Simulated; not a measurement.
Reaction: C2H6S (ethanethiol, SMILES C(S)C) → C2H5 (SMILES [CH2]C, doublet) + HS (SMILES [SH], doublet) (the C-S bond breaks)
Each species at its own B3LYP-D3(BJ)/def2-TZVP minimum, one conformer. Ethanethiol is the anti (Cs) conformer; the gauche form lies slightly lower and would give a slightly larger bond energy.

Total energies in hartree. Radicals and triplets start from unrestricted determinants; spin-orbit coupling is neglected. Correlated methods leave the cores frozen. No relativity.

```tsv
species	HF/cc-pV(T+d)Z	CCSD(T)/cc-pV(T+d)Z	HF/cc-pV(Q+d)Z	CCSD(T)/cc-pV(Q+d)Z	CCSD(T)/cc-pV(D+d)Z	CCSDT(Q)/cc-pV(D+d)Z
1: C2H6S (ethanethiol, SMILES CCS)	-476.80680	-477.41208	-476.81570	-477.45475	-477.26037	-477.26211
2: C2H5 (SMILES [CH2]C, doublet)	-78.62785	-79.00245	-78.63306	-79.02569	-78.91562	-78.91668
3: HS (SMILES [SH], doublet)	-398.10608	-398.28901	-398.10985	-398.30558	-398.22993	-398.23055
```

Problem. Work out the bond dissociation energy (enthalpy at 298 K, B3LYP-D3(BJ) rigid-rotor harmonic-oscillator terms) in kcal/mol: take Hartree-Fock from cc-pV(Q+d)Z, extrapolate the CCSD(T) correlation energy as X^-3 (X = 3, 4), and add CCSDT(Q) - CCSD(T) in cc-pV(D+d)Z. The further terms named in the bracket sum to -0.00692 hartree. 1 hartree = 627.51 kcal/mol.

Solution. 
Species 1: correlation (64·(-0.63905) - 27·(-0.60528))/37 = -0.66369; step -0.00174; E1 = -476.81570 + (-0.66369) + (-0.00174) = -477.48113
Species 2: correlation (64·(-0.39263) - 27·(-0.37460))/37 = -0.40579; step -0.00106; E2 = -78.63306 + (-0.40579) + (-0.00106) = -79.03991
Species 3: correlation (64·(-0.19573) - 27·(-0.18293))/37 = -0.20507; step -0.00062; E3 = -398.10985 + (-0.20507) + (-0.00062) = -398.31554
-1·E1 +1·E2 +1·E3 -0.00692 = 0.11876 hartree = 74.5 kcal/mol. From measured enthalpies of formation at 298 K: 74.2 kcal/mol (G2/97 table in ASE (Curtiss et al.)). The calculations leave out spin-orbit terms. The composite differs from it by +0.3 kcal/mol; core, relativistic and spin-orbit terms are not in it.
